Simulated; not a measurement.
In plane-wave PAW r²SCAN, HgTe in the zinc blende structure (F-43m) relaxes to a = 6.573 Å. Te has 4 nearest neighbours from 2.85 Å (tetrahedral); Hg has 4 nearest neighbours from 2.85 Å (tetrahedral). Against the elements it lies at -0.20 eV/atom, with no fitted shifts.

Electronic character: no gap, with almost no states at the Fermi level (zero-gap or semimetallic). Gap from r²SCAN with spin–orbit coupling: none (metallic).

An equation-of-state fit gives a bulk modulus of 401 kbar. Bader charges are Te -0.18, Hg +0.18 e.

Measured, for comparison: a (Å) 6.460 [room temperature; as given in R. J. Cava, Huiwen Ji, M. K. Fuccillo et al., Journal of Materials Chemistry C (2013), arXiv:1302.1059] against 6.573; B₀ (GPa) 42.3 [temperature not stated; as given in Cormac Toher, Corey Oses, Jose J. Plata et al., Physical Review Materials (2017), arXiv:1611.05714] against 40.1; ΔH_f (eV/atom) -0.22 [room temperature; 298 K; sources disagree; as given in Yubo Zhang, Daniil A. Kitchaev, Julia Yang et al., npj Computational Materials (2018), doi:10.1038/s41524-018-0065-z] against -0.20. The calculation is for a static lattice.

The cell was relaxed with r²SCAN under the symmetry of its start. The references are the lowest solids computed at this level, not always the standard phases. Spin–orbit coupling is left out wherever it is not named.

Potentials: the later of the program's two PAW sets.
